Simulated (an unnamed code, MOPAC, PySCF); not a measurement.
## Ladder of methods for the band gap of diamond

Reference value: 5.48 eV (measured, low temperature, zero-point motion not removed; as tabulated in arXiv:1206.3780).

Task: What do PM7 semi-empirical Hartree-Fock (MOPAC), LDA, PBE, PBE-D3(BJ), r²SCAN, r²SCAN-D4, r²SCAN+rVV10, dielectric-dependent PBE hybrid, r²SCAN0, Hartree–Fock, evGW@PBE, G0W0@PBE give, and how far is each from the reference?

Result: 
```
level (code)                                    value (eV)  cell (Å³/atom)  difference (eV)
----------------------------------------  ----------------  --------------  ---------------
PM7 semi-empirical Hartree-Fock (MOPAC)               9.75            5.70            +4.27
LDA (unnamed code)                               4.10 (indirect)            5.67            -1.38
PBE (unnamed code)                               4.14 (indirect)            5.67            -1.34
PBE-D3(BJ) (unnamed code)                                   4.16            5.63            -1.32
r²SCAN (unnamed code)                            4.35 (indirect)            5.67            -1.13
r²SCAN-D4 (unnamed code)                                    4.40            5.61            -1.08
r²SCAN+rVV10 (unnamed code)                                 4.34            5.63            -1.14
dielectric-dependent PBE hybrid (unnamed code)   5.43 (indirect)            5.67            -0.05
r²SCAN0 (unnamed code)                           6.13 (indirect)            5.67            +0.65
Hartree–Fock (unnamed code)                     12.56 (indirect)            5.67            +7.08
evGW@PBE (PySCF)                                5.85 ± 0.2            5.67            +0.37
G0W0@PBE (PySCF)                                5.53 ± 0.1            5.67            +0.05
```

Leaving aside PM7 semi-empirical Hartree-Fock (MOPAC) (doubt noted below): Once the reference is moved by up to 0.38 eV (a margin picked here for doubts on the reference and the settings, and for temperature and zero-point motion) and values within 0.03 eV count as equal, the nearest can be G0W0@PBE (+0.05 eV), dielectric-dependent PBE hybrid (-0.05 eV) or evGW@PBE (+0.37 eV). Farthest off among them: Hartree–Fock (+7.08 eV).

Density-functional gaps are differences of (generalised) Kohn–Sham levels of a static lattice; semilocal ones lie below quasiparticle gaps as a rule. Measured gaps hold zero-point and thermal shifts unless a correction is named.  The dielectric-dependent PBE hybrid took an exact-exchange fraction of 0.171 (1/ε∞ as computed). A ± on a computed value is a rough bar: the spread of its extrapolation, a floor set from checks against published values, or a statistical error. PM7 semi-empirical Hartree-Fock (MOPAC), PBE-D3(BJ), r²SCAN-D4, r²SCAN+rVV10: the gap is read on the k mesh or supercell of the run alone and can be too large. PM7 semi-empirical Hartree-Fock (MOPAC): the method was fitted mainly to molecules. PM7 semi-empirical Hartree-Fock (MOPAC): gaps of these semi-empirical methods are Hartree–Fock-like level differences, and their formation enthalpies are fitted 298 K values. Values are at the measured cell; PM7 semi-empirical Hartree-Fock (MOPAC) at the level's own equilibrium cell; PBE-D3(BJ) at the level's own equilibrium cell; r²SCAN-D4 at the level's own equilibrium cell; r²SCAN+rVV10 at the level's own relaxed cell. Cutoffs and k meshes differ between the levels. The unnamed code's density-functional and Hartree–Fock values are scalar-relativistic unless marked +SOC, with PAW data made under PBE.

Differences are worked out from the printed values.

The unnamed code is a first-principles code.
